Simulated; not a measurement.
Rock-salt RbF was calculated with HSE06 (plane waves, PAW).

Run with plane-wave cutoff 460 eV, 8×8×8 k mesh, Fermi–Dirac smearing 0.01 eV, scalar-relativistic PAW data made under PBE.

A third-order Birch–Murnaghan fit to the energies gives V0 = 23.020 Å³/atom, B0 = 26.8 GPa, B′ = 5.0.

```json
[
 {"V (Å³/atom)": "21.856", "P (GPa)": "1.586"},
 {"V (Å³/atom)": "22.431", "P (GPa)": "[?]"},
 {"V (Å³/atom)": "23.209", "P (GPa)": "-0.214"},
 {"V (Å³/atom)": "23.582", "P (GPa)": "[?]"},
 {"V (Å³/atom)": "24.157", "P (GPa)": "[?]"}
]
```

**Question.** Estimate the withheld pressures from this fit; the answers are the runs' own values.

**Answer.** 
- 22.431, P (GPa): 0.743
- 23.582, P (GPa): -0.608
- 24.157, P (GPa): -1.146

The formula P = (3/2) B0 (x^(7/3) − x^(5/3)) [1 + (3/4)(B′ − 4)(x^(2/3) − 1)] with x = V0/V meets the computed pressures within 0.01 GPa when these rounded values are put in.

Measured, for comparison: bulk modulus 30.1 GPa (4 K, no zero-point or thermal correction; as tabulated in Doll and Stoll (1998), arXiv:cond-mat/9801031). Computed less measured: bulk modulus -11 %.

It cost very roughly 8 core-minutes of CPU time.
